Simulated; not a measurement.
# AlHO (singlet): PBE, r2SCAN, PBE0, B3LYP, wB97M-V, B2PLYP over vertical spin and charge gaps and displaced geometries, cc-pVDZ, part 2 of 3

Gaussian basis; cc-pVDZ, all electrons in the functionals, frozen cores in the correlation of double hybrids and RPA. Earlier steps stand in the parts before.

### Step 15. PBE0, displaced geometry v1

in.yaml

```yaml
crystal:
  periodic: [false, false, false]
  atoms:
    - {symbol: Al, position_ang: [-0.015433, -0.009008, 0.030111]}
    - {symbol: O, position_ang: [-0.016266, -0.025151, -1.574790]}
    - {symbol: H, position_ang: [0.031698, 0.034159, 1.544679]}
basis:
  gaussian: {orbitals: cc-pVDZ}
hamiltonian: {xc: {name: PBE0}}
output: {orbitals: {seedname: orbitals}}
```

Started as:

```bash
dft run in.yaml --threads 1 --pin off --events-out ev --progress --plain --max-ram 2393MiB
```

What it wrote, shortened:

```text
Functional definition: PBE0
  name "PBE0"
  cite "Adamo & Barone, J. Chem. Phys. 110, 6158 (1999) doi:10.1063/1.478522"
  cite "Perdew, Burke & Ernzerhof, Phys. Rev. Lett. 77, 3865 (1996) doi:10.1103/PhysRevLett.77.3865"
  parent pbe
[...]
351 factors; integrals over basis functions are off by at most 1.1e-3 eV
[...]
mean field -8653.76956569 eV, -318.0201658035 hartree, gradient 6.1e-5 eV, S^2 0.000000; 0 other end points of the search recorded, 0 dependent functions left out
reference -8653.76959142 eV, -318.0201667489 hartree; 11, 11 occupied and 26, 26 virtual orbitals, 351 factors
Total energy: -8653.76959142 eV, -318.0201667489 hartree
```

It took 0.9 s on 1 thread of Arm Neoverse V2, shared host.

From charge 0, singlet: +1.5 kJ/mol.

### Step 16. PBE0, displaced geometry v2

in.yaml

```yaml
crystal:
  periodic: [false, false, false]
  atoms:
    - {symbol: Al, position_ang: [0.084376, 0.005225, 0.003469]}
    - {symbol: O, position_ang: [-0.080498, 0.013599, -1.578686]}
    - {symbol: H, position_ang: [-0.003878, -0.018825, 1.575217]}
basis:
  gaussian: {orbitals: cc-pVDZ}
hamiltonian: {xc: {name: PBE0}}
output: {forces: true, orbitals: {seedname: orbitals}}
```

Same command.

What it wrote, shortened:

```text
Functional definition: PBE0
  name "PBE0"
  cite "Adamo & Barone, J. Chem. Phys. 110, 6158 (1999) doi:10.1063/1.478522"
  cite "Perdew, Burke & Ernzerhof, Phys. Rev. Lett. 77, 3865 (1996) doi:10.1103/PhysRevLett.77.3865"
  parent pbe
[...]
351 factors; integrals over basis functions are off by at most 1.0e-3 eV
[...]
reference -8653.76216335 eV, -318.0198937725 hartree; 11, 11 occupied and 26, 26 virtual orbitals, 351 factors
Total energy: -8653.76216335 eV, -318.0198937725 hartree
Atom 0 at     0.084376     0.005225     0.003469 Å, force    -0.141165    -0.026453     1.495545 eV/Å
Atom 1 at    -0.080498     0.013599    -1.578686 Å, force    -0.008890     0.017602    -1.539114 eV/Å
Atom 2 at    -0.003878    -0.018825     1.575217 Å, force     0.150056     0.008852     0.043569 eV/Å
Dipole moment:     0.142357    -0.001811     0.906659 e Å
```

It took 0.48 s on 1 thread of Arm Neoverse V2, shared host.

From charge 0, singlet: +2.2 kJ/mol.

### Step 17. B3LYP, charge 0, singlet

in.yaml

```yaml
crystal:
  periodic: [false, false, false]
  atoms:
    - {symbol: Al, position_ang: [0.000000, 0.000000, 0.008471]}
    - {symbol: O, position_ang: [0.000000, 0.000000, -1.585277]}
    - {symbol: H, position_ang: [0.000000, 0.000000, 1.576806]}
basis:
  gaussian: {orbitals: cc-pVDZ}
hamiltonian: {xc: {name: B3LYP}}
```

The command is unchanged.

What it wrote, shortened:

```text
Functional definition: B3LYP
  name "B3LYP"
  cite "Stephens, Devlin, Chabalowski & Frisch, J. Phys. Chem. 98, 11623 (1994) doi:10.1021/j100096a001"
  cite "Becke, Phys. Rev. A 38, 3098 (1988) doi:10.1103/PhysRevA.38.3098"
  cite "Lee, Yang & Parr, Phys. Rev. B 37, 785 (1988) doi:10.1103/PhysRevB.37.785"
  cite "Vosko, Wilk & Nusair, Can. J. Phys. 58, 1200 (1980) doi:10.1139/p80-159"
[...]
351 factors; integrals over basis functions are off by at most 1.1e-3 eV
[...]
mean field -8659.85331001 eV, -318.2437392835 hartree, gradient 2.7e-5 eV, S^2 0.000000; 0 other end points of the search recorded, 0 dependent functions left out
reference -8659.85350467 eV, -318.2437464370 hartree; 11, 11 occupied and 26, 26 virtual orbitals, 351 factors
Total energy: -8659.85350467 eV, -318.2437464370 hartree
```

It took 1.4 s on 1 thread of Arm Neoverse V2, shared host.

### Step 18. B3LYP, charge 0, triplet

Edit in.yaml of step 17 so:

```diff
@@ -8,2 +8,3 @@
   gaussian: {orbitals: cc-pVDZ}
+magnetization: {spin_polarized: true, initial_magnetization: 2}
 hamiltonian: {xc: {name: B3LYP}}
```

The command is unchanged.

What it wrote, shortened:

```text
Functional definition: B3LYP
  name "B3LYP"
  cite "Stephens, Devlin, Chabalowski & Frisch, J. Phys. Chem. 98, 11623 (1994) doi:10.1021/j100096a001"
  cite "Becke, Phys. Rev. A 38, 3098 (1988) doi:10.1103/PhysRevA.38.3098"
  cite "Lee, Yang & Parr, Phys. Rev. B 37, 785 (1988) doi:10.1103/PhysRevB.37.785"
  cite "Vosko, Wilk & Nusair, Can. J. Phys. 58, 1200 (1980) doi:10.1139/p80-159"
[...]
351 factors; integrals over basis functions are off by at most 1.1e-3 eV
[...]
mean field -8656.00381646 eV, -318.1022730047 hartree, gradient 1.9e-5 eV, S^2 2.003844; 8 other end points of the search recorded, 0 dependent functions left out
reference -8656.00401421 eV, -318.1022802720 hartree; 12, 10 occupied and 25, 27 virtual orbitals, 351 factors
Total energy: -8656.00401421 eV, -318.1022802720 hartree
```

Run time: 3.1 s. Hardware: 1 thread of Arm Neoverse V2, shared host.

From the report: ⟨S²⟩ of the determinant 2.004 (pure triplet: 2.00).

From charge 0, singlet: +371.4 kJ/mol.

### Step 19. B3LYP, charge 1, doublet

Edit in.yaml of step 18 so:

```diff
@@ -8,3 +8,4 @@
   gaussian: {orbitals: cc-pVDZ}
-magnetization: {spin_polarized: true, initial_magnetization: 2}
+total_charge: 1
+magnetization: {spin_polarized: true, initial_magnetization: 1}
 hamiltonian: {xc: {name: B3LYP}}
```

Same command.

What it wrote, shortened:

```text
Functional definition: B3LYP
  name "B3LYP"
  cite "Stephens, Devlin, Chabalowski & Frisch, J. Phys. Chem. 98, 11623 (1994) doi:10.1021/j100096a001"
  cite "Becke, Phys. Rev. A 38, 3098 (1988) doi:10.1103/PhysRevA.38.3098"
  cite "Lee, Yang & Parr, Phys. Rev. B 37, 785 (1988) doi:10.1103/PhysRevB.37.785"
  cite "Vosko, Wilk & Nusair, Can. J. Phys. 58, 1200 (1980) doi:10.1139/p80-159"
[...]
351 factors; integrals over basis functions are off by at most 1.1e-3 eV
[...]
mean field -8649.81634358 eV, -317.8748875706 hartree, gradient 2.4e-5 eV, S^2 0.752620; 4 other end points of the search recorded, 0 dependent functions left out
reference -8649.81654235 eV, -317.8748948752 hartree; 11, 10 occupied and 26, 27 virtual orbitals, 351 factors
Total energy: -8649.81654235 eV, -317.8748948752 hartree
```

Run time: 1.8 s. Hardware: 1 thread of Arm Neoverse V2, shared host.

From the report: ⟨S²⟩ of the determinant 0.753 (pure doublet: 0.75).

From charge 0, singlet: +968.4 kJ/mol.

### Step 20. B3LYP, displaced geometry v1

in.yaml

```yaml
crystal:
  periodic: [false, false, false]
  atoms:
    - {symbol: Al, position_ang: [-0.015433, -0.009008, 0.030111]}
    - {symbol: O, position_ang: [-0.016266, -0.025151, -1.574790]}
    - {symbol: H, position_ang: [0.031698, 0.034159, 1.544679]}
basis:
  gaussian: {orbitals: cc-pVDZ}
hamiltonian: {xc: {name: B3LYP}}
```

Same command.

What it wrote, shortened:

```text
Functional definition: B3LYP
  name "B3LYP"
  cite "Stephens, Devlin, Chabalowski & Frisch, J. Phys. Chem. 98, 11623 (1994) doi:10.1021/j100096a001"
  cite "Becke, Phys. Rev. A 38, 3098 (1988) doi:10.1103/PhysRevA.38.3098"
  cite "Lee, Yang & Parr, Phys. Rev. B 37, 785 (1988) doi:10.1103/PhysRevB.37.785"
  cite "Vosko, Wilk & Nusair, Can. J. Phys. 58, 1200 (1980) doi:10.1139/p80-159"
[...]
351 factors; integrals over basis functions are off by at most 1.1e-3 eV
[...]
mean field -8659.84198230 eV, -318.2433229979 hartree, gradient 8.6e-5 eV, S^2 0.000000; 0 other end points of the search recorded, 0 dependent functions left out
reference -8659.84217678 eV, -318.2433301449 hartree; 11, 11 occupied and 26, 26 virtual orbitals, 351 factors
Total energy: -8659.84217678 eV, -318.2433301449 hartree
```

Wall time 1.3 s (1 thread of Arm Neoverse V2, shared host).

From charge 0, singlet: +1.1 kJ/mol.

### Step 21. B3LYP, displaced geometry v2

in.yaml

```yaml
crystal:
  periodic: [false, false, false]
  atoms:
    - {symbol: Al, position_ang: [0.084376, 0.005225, 0.003469]}
    - {symbol: O, position_ang: [-0.080498, 0.013599, -1.578686]}
    - {symbol: H, position_ang: [-0.003878, -0.018825, 1.575217]}
basis:
  gaussian: {orbitals: cc-pVDZ}
hamiltonian: {xc: {name: B3LYP}}
```

Launched as before.

What it wrote, shortened:

```text
Functional definition: B3LYP
  name "B3LYP"
  cite "Stephens, Devlin, Chabalowski & Frisch, J. Phys. Chem. 98, 11623 (1994) doi:10.1021/j100096a001"
  cite "Becke, Phys. Rev. A 38, 3098 (1988) doi:10.1103/PhysRevA.38.3098"
  cite "Lee, Yang & Parr, Phys. Rev. B 37, 785 (1988) doi:10.1103/PhysRevB.37.785"
  cite "Vosko, Wilk & Nusair, Can. J. Phys. 58, 1200 (1980) doi:10.1139/p80-159"
[...]
351 factors; integrals over basis functions are off by at most 1.0e-3 eV
[...]
mean field -8659.82990142 eV, -318.2428790335 hartree, gradient 4.2e-5 eV, S^2 0.000000; 0 other end points of the search recorded, 0 dependent functions left out
reference -8659.83009560 eV, -318.2428861695 hartree; 11, 11 occupied and 26, 26 virtual orbitals, 351 factors
Total energy: -8659.83009560 eV, -318.2428861695 hartree
```

Wall time 0.42 s (1 thread of Arm Neoverse V2, shared host).

From charge 0, singlet: +2.3 kJ/mol.

### Step 22. wB97M-V, charge 0, singlet

in.yaml

```yaml
crystal:
  periodic: [false, false, false]
  atoms:
    - {symbol: Al, position_ang: [0.000000, 0.000000, 0.008471]}
    - {symbol: O, position_ang: [0.000000, 0.000000, -1.585277]}
    - {symbol: H, position_ang: [0.000000, 0.000000, 1.576806]}
basis:
  gaussian: {orbitals: cc-pVDZ}
hamiltonian: {xc: {name: wB97M-V}}
output: {forces: true, orbitals: {seedname: orbitals}}
```

Same command.

What it wrote, shortened:

```text
Functional definition: wB97M-V
  name "wB97M-V"
  cite "Mardirossian & Head-Gordon, J. Chem. Phys. 144, 214110 (2016) doi:10.1063/1.4952647"
  cite "Becke, J. Chem. Phys. 107, 8554 (1997) doi:10.1063/1.475007"
  cite "Vydrov & Van Voorhis, J. Chem. Phys. 133, 244103 (2010) doi:10.1063/1.3521275"
  # Of w^i u^j: cxij and so on, Table III.
[...]
  gx(w, u) = 1 - cx + cx01*u + cx10*w
[...]
reference -8658.21071421 eV, -318.1833750013 hartree; 11, 11 occupied and 26, 26 virtual orbitals, 351 factors
Total energy: -8658.21071421 eV, -318.1833750013 hartree
Atom 0 at     0.000000     0.000000     0.008471 Å, force     0.000000     0.000000     1.240452 eV/Å
Atom 1 at     0.000000     0.000000    -1.585277 Å, force    -0.000000    -0.000000    -1.154147 eV/Å
Atom 2 at     0.000000     0.000000     1.576806 Å, force    -0.000000     0.000000    -0.086305 eV/Å
Dipole moment:     0.000000    -0.000000     0.932496 e Å
```

It took 2.9 s on 1 thread of Arm Neoverse V2, shared host.

### Step 23. wB97M-V, charge 0, triplet

Edit in.yaml of step 22 so:

```diff
@@ -8,3 +8,4 @@
   gaussian: {orbitals: cc-pVDZ}
+magnetization: {spin_polarized: true, initial_magnetization: 2}
 hamiltonian: {xc: {name: wB97M-V}}
-output: {forces: true, orbitals: {seedname: orbitals}}
+output: {orbitals: {seedname: orbitals}}
```

Same command.

What it wrote, shortened:

```text
Functional definition: wB97M-V
  name "wB97M-V"
  cite "Mardirossian & Head-Gordon, J. Chem. Phys. 144, 214110 (2016) doi:10.1063/1.4952647"
  cite "Becke, J. Chem. Phys. 107, 8554 (1997) doi:10.1063/1.475007"
  cite "Vydrov & Van Voorhis, J. Chem. Phys. 133, 244103 (2010) doi:10.1063/1.3521275"
  # Of w^i u^j: cxij and so on, Table III.
[...]
  gx(w, u) = 1 - cx + cx01*u + cx10*w
[...]
351 factors; integrals over basis functions are off by at most 1.1e-3 eV
111 factors; integrals over basis functions are off by at most 2.0e-5 eV
[...]
mean field -8654.33746502 eV, -318.0410357188 hartree, gradient 1.2e-5 eV, S^2 2.003479; 6 other end points of the search recorded, 0 dependent functions left out
reference -8654.33750313 eV, -318.0410371194 hartree; 12, 10 occupied and 25, 27 virtual orbitals, 351 factors
Total energy: -8654.33750313 eV, -318.0410371194 hartree
```

Run time: 10 s. Hardware: 1 thread of Arm Neoverse V2, shared host.

From the report: ⟨S²⟩ of the determinant 2.003 (pure triplet: 2.00).

From charge 0, singlet: +373.7 kJ/mol.

### Step 24. wB97M-V, charge 1, doublet

Edit in.yaml of step 23 so:

```diff
@@ -8,4 +8,5 @@
   gaussian: {orbitals: cc-pVDZ}
-magnetization: {spin_polarized: true, initial_magnetization: 2}
+total_charge: 1
+magnetization: {spin_polarized: true, initial_magnetization: 1}
 hamiltonian: {xc: {name: wB97M-V}}
-output: {orbitals: {seedname: orbitals}}
+output: {forces: true, orbitals: {seedname: orbitals}}
```

The command is unchanged.

What it wrote:

```text
Functional definition: wB97M-V
  name "wB97M-V"
  cite "Mardirossian & Head-Gordon, J. Chem. Phys. 144, 214110 (2016) doi:10.1063/1.4952647"
  cite "Becke, J. Chem. Phys. 107, 8554 (1997) doi:10.1063/1.475007"
  cite "Vydrov & Van Voorhis, J. Chem. Phys. 133, 244103 (2010) doi:10.1063/1.3521275"
  # Of w^i u^j: cxij and so on, Table III.
  parameter omega = 0.3/bohr
  parameter cx = 0.15
  parameter cx01 = 1.007
  parameter cx10 = 0.259
  parameter css00 = 0.443
  parameter css04 = -1.437
  parameter css10 = -4.535
  parameter css20 = -3.390
  parameter css43 = 4.278
  parameter cos00 = 1.000
  parameter cos10 = 1.358
  parameter cos20 = 2.924
  parameter cos21 = -8.812
  parameter cos60 = -1.390
  parameter cos61 = 9.142
  parameter b = 6.0
  parameter c = 0.01
  gx(w, u) = 1 - cx + cx01*u + cx10*w
  gss(w, u) = css00 + css04*u^4 + css10*w + css20*w^2 + css43*w^4*u^3
  gos(w, u) = cos00 + cos10*w + (cos20 + cos21*u)*w^2 + (cos60 + cos61*u)*w^6
  exchange = spin_sum(e_x_unif_sr(omega)*gx(b97_w, b97_u_x)) + cx*exact_x_sr(omega) + exact_x_lr(omega)
  correlation = spin_sum(e_c_pw_mod_same_spin*gss(b97_w, b97_u_same))
      + integral(e_c_pw_mod_opposite_spin*gos(b97_w_opposite, b97_u_opposite)) + vv10(b, c)
351 factors; integrals over basis functions are off by at most 1.1e-3 eV
111 factors; integrals over basis functions are off by at most 2.0e-5 eV
mean field evaluation 1: about -8616.9356 eV, gradient 7.7e1 eV
mean field evaluation 2: about -8412.1419 eV, gradient 1.4e2 eV
mean field evaluation 4: about -8645.4874 eV, gradient 1.1e1 eV
mean field evaluation 8: about -8647.3578 eV, gradient 7.7e-1 eV
mean field evaluation 16: about -8647.3835 eV, gradient 9.9e-4 eV
mean field evaluation 32: about -8648.3206 eV, gradient 2.9e-1 eV
mean field -8648.33184790 eV, -317.8203333604 hartree, gradient 1.4e-5 eV, S^2 0.753013; 4 other end points of the search recorded, 0 dependent functions left out
the calculation of the forces begins
reference -8648.33189260 eV, -317.8203350030 hartree; 11, 10 occupied and 26, 27 virtual orbitals, 351 factors
Total energy: -8648.33189260 eV, -317.8203350030 hartree
Atom 0 at     0.000000     0.000000     0.008471 Å, force     0.000000     0.000000     6.346825 eV/Å
Atom 1 at     0.000000     0.000000    -1.585277 Å, force     0.000000    -0.000000    -6.008173 eV/Å
Atom 2 at     0.000000     0.000000     1.576806 Å, force    -0.000000     0.000000    -0.338652 eV/Å
Dipole moment:     0.000000    -0.000000     0.775000 e Å
```

Wall time 9 s (1 thread of Arm Neoverse V2, shared host).

From the report: ⟨S²⟩ of the determinant 0.753 (pure doublet: 0.75).

From charge 0, singlet: +953.2 kJ/mol.

### Step 25. wB97M-V, displaced geometry v1

in.yaml

```yaml
crystal:
  periodic: [false, false, false]
  atoms:
    - {symbol: Al, position_ang: [-0.015433, -0.009008, 0.030111]}
    - {symbol: O, position_ang: [-0.016266, -0.025151, -1.574790]}
    - {symbol: H, position_ang: [0.031698, 0.034159, 1.544679]}
basis:
  gaussian: {orbitals: cc-pVDZ}
hamiltonian: {xc: {name: wB97M-V}}
output: {orbitals: {seedname: orbitals}}
```

Same command.

What it wrote, shortened:

```text
Functional definition: wB97M-V
  name "wB97M-V"
  cite "Mardirossian & Head-Gordon, J. Chem. Phys. 144, 214110 (2016) doi:10.1063/1.4952647"
  cite "Becke, J. Chem. Phys. 107, 8554 (1997) doi:10.1063/1.475007"
  cite "Vydrov & Van Voorhis, J. Chem. Phys. 133, 244103 (2010) doi:10.1063/1.3521275"
  # Of w^i u^j: cxij and so on, Table III.
[...]
  gx(w, u) = 1 - cx + cx01*u + cx10*w
[...]
351 factors; integrals over basis functions are off by at most 1.1e-3 eV
111 factors; integrals over basis functions are off by at most 2.0e-5 eV
[...]
mean field -8658.20327927 eV, -318.1831017722 hartree, gradient 3.7e-5 eV, S^2 0.000000; 0 other end points of the search recorded, 0 dependent functions left out
reference -8658.20332088 eV, -318.1831033012 hartree; 11, 11 occupied and 26, 26 virtual orbitals, 351 factors
Total energy: -8658.20332088 eV, -318.1831033012 hartree
```

Run time: 1.8 s. Hardware: 1 thread of Arm Neoverse V2, shared host.

From charge 0, singlet: +0.7 kJ/mol.

### Step 26. wB97M-V, displaced geometry v2

in.yaml

```yaml
crystal:
  periodic: [false, false, false]
  atoms:
    - {symbol: Al, position_ang: [0.084376, 0.005225, 0.003469]}
    - {symbol: O, position_ang: [-0.080498, 0.013599, -1.578686]}
    - {symbol: H, position_ang: [-0.003878, -0.018825, 1.575217]}
basis:
  gaussian: {orbitals: cc-pVDZ}
hamiltonian: {xc: {name: wB97M-V}}
output: {forces: true, orbitals: {seedname: orbitals}}
```

Same command.

What it wrote, shortened:

```text
Functional definition: wB97M-V
  name "wB97M-V"
  cite "Mardirossian & Head-Gordon, J. Chem. Phys. 144, 214110 (2016) doi:10.1063/1.4952647"
  cite "Becke, J. Chem. Phys. 107, 8554 (1997) doi:10.1063/1.475007"
  cite "Vydrov & Van Voorhis, J. Chem. Phys. 133, 244103 (2010) doi:10.1063/1.3521275"
  # Of w^i u^j: cxij and so on, Table III.
[...]
  gx(w, u) = 1 - cx + cx01*u + cx10*w
[...]
reference -8658.18627352 eV, -318.1824768225 hartree; 11, 11 occupied and 26, 26 virtual orbitals, 351 factors
Total energy: -8658.18627352 eV, -318.1824768225 hartree
Atom 0 at     0.084376     0.005225     0.003469 Å, force    -0.185478    -0.029048     1.481042 eV/Å
Atom 1 at    -0.080498     0.013599    -1.578686 Å, force     0.018818     0.016797    -1.324329 eV/Å
Atom 2 at    -0.003878    -0.018825     1.575217 Å, force     0.166660     0.012251    -0.156713 eV/Å
Dipole moment:     0.146762    -0.001735     0.923583 e Å
```

Run time: 2 s. Hardware: 1 thread of Arm Neoverse V2, shared host.

From charge 0, singlet: +2.4 kJ/mol.

### Step 27. B2PLYP, charge 0, singlet

in.yaml

```yaml
crystal:
  periodic: [false, false, false]
  atoms:
    - {symbol: Al, position_ang: [0.000000, 0.000000, 0.008471]}
    - {symbol: O, position_ang: [0.000000, 0.000000, -1.585277]}
    - {symbol: H, position_ang: [0.000000, 0.000000, 1.576806]}
basis:
  gaussian: {orbitals: cc-pVDZ}
hamiltonian: {xc: {name: B2PLYP}}
correlation: {electrons: outside_noble_gas}
```

Same command.

What it wrote, shortened:

```text
Functional definition: B2PLYP
  name "B2PLYP"
  cite "Grimme, J. Chem. Phys. 124, 034108 (2006) doi:10.1063/1.2148954"
  cite "Becke, Phys. Rev. A 38, 3098 (1988) doi:10.1103/PhysRevA.38.3098"
  cite "Lee, Yang & Parr, Phys. Rev. B 37, 785 (1988) doi:10.1103/PhysRevB.37.785"
[...]
351 factors; integrals over basis functions are off by at most 1.1e-3 eV
[...]
mean field -8651.89715182 eV, -317.9513558627 hartree, gradient 9.5e-7 eV, S^2 0.000000; 0 other end points of the search recorded, 0 dependent functions left out
6 core orbitals not correlated: weight in the atoms' cores, before any rotation towards them, 1.000 or more for the frozen orbitals, at most 0.000 for the correlated occupied ones
reference -8651.89727446 eV, -317.9513603696 hartree; 5, 5 occupied and 26, 26 virtual orbitals, 351 factors
second order -9.54066630 eV of doubles, -0.00000000 eV of singles
Total energy: -8654.47325436 eV, -318.0460258849 hartree
```

It took 0.7 s on 1 thread of Arm Neoverse V2, shared host.

### Step 28. B2PLYP, charge 0, triplet

Edit in.yaml of step 27 so:

```diff
@@ -8,2 +8,3 @@
   gaussian: {orbitals: cc-pVDZ}
+magnetization: {spin_polarized: true, initial_magnetization: 2}
 hamiltonian: {xc: {name: B2PLYP}}
```

The command is unchanged.

What it wrote, shortened:

```text
Functional definition: B2PLYP
  name "B2PLYP"
  cite "Grimme, J. Chem. Phys. 124, 034108 (2006) doi:10.1063/1.2148954"
  cite "Becke, Phys. Rev. A 38, 3098 (1988) doi:10.1103/PhysRevA.38.3098"
  cite "Lee, Yang & Parr, Phys. Rev. B 37, 785 (1988) doi:10.1103/PhysRevB.37.785"
[...]
351 factors; integrals over basis functions are off by at most 1.1e-3 eV
[...]
mean field -8648.65106623 eV, -317.8320644179 hartree, gradient 1.2e-6 eV, S^2 2.007163; 9 other end points of the search recorded, 0 dependent functions left out
6 core orbitals not correlated: weight in the atoms' cores, before any rotation towards them, 1.000 or more for the frozen orbitals, at most 0.000 for the correlated occupied ones
reference -8648.65119131 eV, -317.8320690142 hartree; 6, 4 occupied and 25, 27 virtual orbitals, 351 factors
second order -6.40044999 eV of doubles, -0.00000000 eV of singles
Total energy: -8650.37931281 eV, -317.8955763079 hartree
```

Run time: 3.3 s. Hardware: 1 thread of Arm Neoverse V2, shared host.

From the report: ⟨S²⟩ of the determinant 2.007 (pure triplet: 2.00).

From charge 0, singlet: +395.0 kJ/mol.

### Step 29. B2PLYP, charge 1, doublet

Edit in.yaml of step 28 so:

```diff
@@ -8,3 +8,4 @@
   gaussian: {orbitals: cc-pVDZ}
-magnetization: {spin_polarized: true, initial_magnetization: 2}
+total_charge: 1
+magnetization: {spin_polarized: true, initial_magnetization: 1}
 hamiltonian: {xc: {name: B2PLYP}}
```

The command is unchanged.

What it wrote, shortened:

```text
Functional definition: B2PLYP
  name "B2PLYP"
  cite "Grimme, J. Chem. Phys. 124, 034108 (2006) doi:10.1063/1.2148954"
  cite "Becke, Phys. Rev. A 38, 3098 (1988) doi:10.1103/PhysRevA.38.3098"
  cite "Lee, Yang & Parr, Phys. Rev. B 37, 785 (1988) doi:10.1103/PhysRevB.37.785"
[...]
351 factors; integrals over basis functions are off by at most 1.1e-3 eV
[...]
mean field -8642.77952099 eV, -317.6162891100 hartree, gradient 2.6e-6 eV, S^2 0.753498; 4 other end points of the search recorded, 0 dependent functions left out
6 core orbitals not correlated: weight in the atoms' cores, before any rotation towards them, 1.000 or more for the frozen orbitals, at most 0.000 for the correlated occupied ones
reference -8642.77964549 eV, -317.6162936853 hartree; 5, 4 occupied and 26, 27 virtual orbitals, 351 factors
second order -6.11907004 eV of doubles, -0.00000000 eV of singles
Total energy: -8644.43179440 eV, -317.6770090379 hartree
```

Wall time 2 s (1 thread of Arm Neoverse V2, shared host).

From the report: ⟨S²⟩ of the determinant 0.753 (pure doublet: 0.75).

From charge 0, singlet: +968.9 kJ/mol.

(Part 2 of 3 ends here.)
